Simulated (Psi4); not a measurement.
**C2H4O (oxirane): BHLYP/def2-SVPD**

What is the vertical electron affinity of C2H4O (oxirane) at BHLYP/def2-SVPD? 

The calculation is run with Psi4 1.11.

1 further run of the same task is left out (set aside as unsound or not needed).

**What was measured.**

NIST CCCBDB quotes, for the gas: dipole moment 1.89 D.

How close the calculation comes is told below.

## (1) The molecule

C2H4O has 7 atoms, charge 0, and is taken as a singlet. SMILES: `C1CO1`. The shape is that of a PBE0-D4/def2-TZVP optimisation.

Bond lengths: C1–C2 1.458 Å, C1–O3 1.416 Å, C2–O3 1.416 Å, C1–H4 1.087 Å, C1–H5 1.087 Å, C2–H6 1.087 Å, C2–H7 1.087 Å. Some angles: C1–C2–O3 59.0°, C2–C1–O3 59.0°, C1–O3–C2 62.0°, C1–C2–H6 119.5°, C1–C2–H7 119.5°, O3–C2–H6 115.3°, O3–C2–H7 115.3°, C2–C1–H4 119.5°, C2–C1–H5 119.5°, O3–C1–H4 115.3°.

## (2) The energy at BHLYP/def2-SVPD

Contents of input.in:

```
memory 1.6 GB

molecule {
  0 1
  C
  C 1 1.457967
  O 2 1.415509 1 59.00454
  H 1 1.086983 3 115.33863 2 -110.54524
  H 1 1.087037 4 115.62793 3 138.79592
  H 2 1.087055 3 115.34416 1 -110.54408
  H 2 1.087032 6 115.62227 3 138.79474
  units angstrom
  symmetry c1
}

set {
  basis def2-SVPD
  puream true
  e_convergence 1e-09
  d_convergence 1e-08
  scf_type pk
  dft_radial_points 99
  dft_spherical_points 590
}

energy_value, wavefunction = energy('bhhlyp', return_wfn=True)
```

Run with:

```sh
$ psi4 -i input.in -o input.out -n 1
```

input.out, cut to the lines that bear on the results:

```text
[...]
  Running in c1 symmetry.
[...]
  Nuclear repulsion =   75.707401054971911
[...]
  Multiplicity = 1
[...]
  Nalpha       = 12
  Nbeta        = 12
[...]
    Number of basis functions: 95
[...]
   @RKS iter   1:  -153.49597330699791   -2.30009e-01   4.55502e-03 ADIIS/DIIS
[...]
   @RKS iter   9:  -153.59025419828339   -2.61764e-11   9.87605e-09 DIIS
[...]
    Orbital Energies [Eh]
    ---------------------
    Doubly Occupied:
       1A    -19.706237     2A    -10.653181     3A    -10.652693
       4A     -1.214242     5A     -0.774625     6A     -0.727803
       7A     -0.601947     8A     -0.567705     9A     -0.474454
      10A     -0.456915    11A     -0.383487    12A     -0.355477
[...]
  @RKS Final Energy:  -153.59025419828339
   => Energetics <=
    Nuclear Repulsion Energy =             75.7074010549719105
    One-Electron Energy =                -357.6720469632796267
    Two-Electron Energy =                 139.1963870575916360
    DFT Exchange-Correlation Energy =     -10.8219953475673130
    Empirical Dispersion Energy =           0.0000000000000000
    VV10 Nonlocal Energy =                  0.0000000000000000
    Total Energy =                       -153.5902541982833895
[...]
 Multipole Moments:
 ------------------------------------------------------------------------------------
     Multipole            Electronic (a.u.)      Nuclear  (a.u.)        Total (a.u.)
 ------------------------------------------------------------------------------------
 L = 1.  Multiply by 2.5417464519 to convert [e a0] to [Debye]
 Dipole X            :         -0.0000502            0.0000445           -0.0000057
 Dipole Y            :         -1.5855522            2.4029817            0.8174295
 Dipole Z            :         -0.0000607            0.0000233           -0.0000374
 Magnitude           :                                                    0.8174295
[...]
```

Wall time 9.9 s (1 thread of Intel Xeon 6975P-C (Granite Rapids), shared host); peak memory 0.74 GiB.

## (3) The doublet anion: energy and gradient at UBHLYP/def2-SVPD

Contents of c2h4o.xyz:

```xyz
7
C2H4O
C     -0.604500    -0.272900    -0.303700
C      0.650000     0.164200     0.297000
O     -0.339900     1.100600    -0.086300
H     -0.619200    -0.584700    -1.344900
H     -1.378400    -0.703100     0.326900
H      0.797000     0.054800     1.368500
H      1.556200     0.173200    -0.303300
```

Contents of c2h4o.py:

```python
import psi4

psi4.set_memory(1600000000)
psi4.set_num_threads(1)
psi4.core.set_output_file('run.log', False)

with open('c2h4o.xyz') as f:
    atoms = ''.join(f.readlines()[2:])
geom = psi4.geometry('-1 2\n' + atoms + 'symmetry c1\nno_reorient\nno_com')

psi4.set_options({
    'basis': 'def2-SVPD',
    'reference': 'uks',
    'puream': True,
    'e_convergence': 1e-09,
    'd_convergence': 1e-08,
    'scf_type': 'pk',
    'dft_radial_points': 99,
    'dft_spherical_points': 590,
    'maxiter': 200,
})

e, wfn = psi4.gradient("bhhlyp", return_wfn=True)
psi4.oeprop(wfn, "MULLIKEN_CHARGES", "DIPOLE", "WIBERG_LOWDIN_INDICES", title="BHHLYP")
print('gradient / Eh bohr^-1')
print(e.np.round(6))
print(f'energy = {wfn.energy():.10f} Eh')
```

Run with:

```sh
$ python c2h4o.py
```

run.log, cut to the lines that bear on the results:

```text
[...]
  Running in c1 symmetry.
[...]
  Nuclear repulsion =   75.707398097894199
[...]
  Multiplicity = 2
[...]
  Nalpha       = 13
  Nbeta        = 12
[...]
    Number of basis functions: 95
[...]
   @UKS iter   1:  -153.12264105212631    1.43324e-01   7.42537e-03 DIIS/ADIIS
[...]
   @UKS iter  16:  -153.50799292956771   -1.02887e-11   6.27538e-09 DIIS
[...]
   @S^2 Observed:                7.502821154E-01
[...]
  @UKS Final Energy:  -153.50799292956771
   => Energetics <=
    Nuclear Repulsion Energy =             75.7073980978941989
    One-Electron Energy =                -361.8754848190054076
    Two-Electron Energy =                 143.5509308198209055
    DFT Exchange-Correlation Energy =     -10.8908370282774207
    Empirical Dispersion Energy =           0.0000000000000000
    VV10 Nonlocal Energy =                  0.0000000000000000
    Total Energy =                       -153.5079929295677061
[...]
  -Total Gradient:
     Atom            X                  Y                   Z
    ------   -----------------  -----------------  -----------------
       1       -0.000791949989    -0.005040994032    -0.000751580582
       2        0.003465287206    -0.003531359344     0.001323367202
       3       -0.000383577766     0.001251743608    -0.000094592276
       4       -0.002499333315     0.001332006075     0.001249382845
       5       -0.000802401607     0.001581593476    -0.002509493925
       6        0.001359146766     0.002331333767    -0.001469649546
       7       -0.000345806310     0.002071333240     0.002252871375
[...]
 Multipole Moments:
 ------------------------------------------------------------------------------------
     Multipole            Electronic (a.u.)      Nuclear  (a.u.)        Total (a.u.)
 ------------------------------------------------------------------------------------
 L = 1.  Multiply by 2.5417464519 to convert [e a0] to [Debye]
 Dipole X            :          3.8483492           -3.9506614           -0.1023122
 Dipole Y            :        -13.1115593           13.4034495            0.2918902
 Dipole Z            :          1.2841251           -1.2914388           -0.0073137
 Magnitude           :                                                    0.3093884
[...]
```

On the terminal:

```text
Memory set to   1.490 GiB by Python driver.
  Threads set to 1 by Python driver.
gradient / Eh bohr^-1
[[-7.920e-04 -5.041e-03 -7.520e-04]
 [ 3.465e-03 -3.531e-03  1.323e-03]
 [-3.840e-04  1.252e-03 -9.500e-05]
 [-2.499e-03  1.332e-03  1.249e-03]
 [-8.020e-04  1.582e-03 -2.509e-03]
 [ 1.359e-03  2.331e-03 -1.470e-03]
 [-3.460e-04  2.071e-03  2.253e-03]]
energy = -153.5079929296 Eh
```

Wall time 28 s (1 thread of Intel Xeon 6975P-C (Granite Rapids), shared host); peak memory 0.73 GiB.

## (4) Results

At BHLYP/def2-SVPD:

| quantity | value |
| --- | --- |
| singlet C2H4O: total energy | -153.59025 Eh |
| singlet C2H4O: dipole moment | 2.08 D |
| singlet C2H4O: HOMO energy | -9.67 eV |
| singlet C2H4O: LUMO energy | 1.37 eV |
| singlet C2H4O: HOMO–LUMO gap | 11.04 eV |
| doublet anion: total energy | -153.50799 Eh |
| doublet anion: HOMO energy (highest over α and β) | 3.12 eV |
| doublet anion: LUMO energy (lowest over α and β) | 5.24 eV |
| doublet anion: ⟨S²⟩ | 0.750 |
| doublet anion: largest force on an atom | 0.265 eV/Å |
| vertical electron affinity (to the doublet anion) | -2.238 eV |

What this shows: The anion lies 2.24 eV (52 kcal/mol) above the neutral: the electron isn't bound at this level, and such a value depends on the basis. At BHLYP/def2-SVPD: The measured dipole moment is 1.89 D (NIST CCCBDB); the computed value is 0.19 D (10 %) too high. The HOMO (doublet anion) lies at positive energy, 3.12 eV; only total energies tell whether the electron is bound.
